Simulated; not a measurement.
P:
```xyz
4
Lattice="1.6591 -5.1514 0.0000 1.6591 5.1514 0.0000 0.0000 0.0000 4.1931" Properties=species:S:1:pos:R:3 pbc="T T T"
P      1.6591     1.0839     2.4017
P      1.6591    -1.0839     1.7913
P      1.6591    -4.0675     3.8879
P      1.6591     4.0675     0.3052
```

Relaxed with PBEsol. Special points in fractions of this cell's reciprocal vectors: Γ (0.000, 0.000, 0.000); Y (-0.500, 0.500, 0.000); C0 (-0.276, 0.724, 0.000); Σ0 (0.276, 0.276, 0.000); Z (0.000, 0.000, 0.500); A0 (0.276, 0.276, 0.500); E0 (-0.276, 0.724, 0.500); T (-0.500, 0.500, 0.500); S (0.000, 0.500, 0.000); R (0.000, 0.500, 0.500).

Q: List the band energies nearest the Fermi level at these points for the unnamed program at the PBEsol level (PAW).

A: In eV from the Fermi level; about four levels below and three above (degenerate sets whole), none deeper than 8.9 eV; points with the same levels are listed once.

```tsv
k	below	above
Γ	-4.03 -2.88 -2.58 -1.31	0.96 1.17 1.89
Y	-4.29 -2.13 -1.81 -0.41	0.52 0.59 2.41
C0	-3.63 -3.17 -2.81 -2.12	0.56 0.67 1.15
Z	-3.04 -3.04 -0.89 -0.89	1.48 1.48 2.29 2.29
A0	-4.70 -4.70 -2.07 -2.07	1.99 1.99 4.03 4.03
T	-2.45 -2.45 -1.27 -1.27	1.30 1.30 2.67 2.67
S	-3.20 -3.20 -2.62 -2.62	0.79 0.79 1.02 1.02
R	-5.72 -5.72 -2.06 -2.06	1.56 1.56 4.63 4.63
```

Space group Cmce (black phosphorus). The cell was relaxed with PBEsol under the symmetry of its start. A crystal of weakly bound layers computed without a dispersion correction: the cell and the soft elastic constants depend strongly on that. The measured gap is 0.35 eV (temperature not stated; as given in arXiv:1807.05623), which this level misses. The Fermi level of a semimetal is unsure by some 0.05 eV on such meshes.

Potentials: the earlier of the program's two PAW sets. The files were generated under PBE; for other functionals the program regenerates the frozen cores, and for LDA and PBEsol the local potential too.
